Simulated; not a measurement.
# Cubic ReO₃

All values below come from PBEsol-D3(BJ) (plane waves, PAW).

Numerical settings: plane-wave cutoff 520 eV, 14×14×14 k mesh, Fermi–Dirac smearing 0.05 eV, no spin polarisation, scalar-relativistic PAW data made under PBE.

Cell: relaxed at this level.

```json
{
  "volume_per_atom": "13.07 Å³/atom",
  "bulk modulus B0": "263 GPa",
  "lattice_parameter_a": "3.739 Å",
  "band_gap": "none",
  "pressure derivative B′ of the bulk modulus": "4.6"
}
```

Measured, for comparison: equilibrium volume per atom 13.18 Å³/atom, lattice constant a 3.750 Å (12 K, zero-point motion not removed; as tabulated in Božin et al. (2012), arXiv:1206.7116). Computed (rounded) less measured: equilibrium volume per atom -0.8 %, lattice constant a -0.3 %.

Spin–orbit coupling is not included.

Computed values are for the static lattice.

The program is a first-principles code.
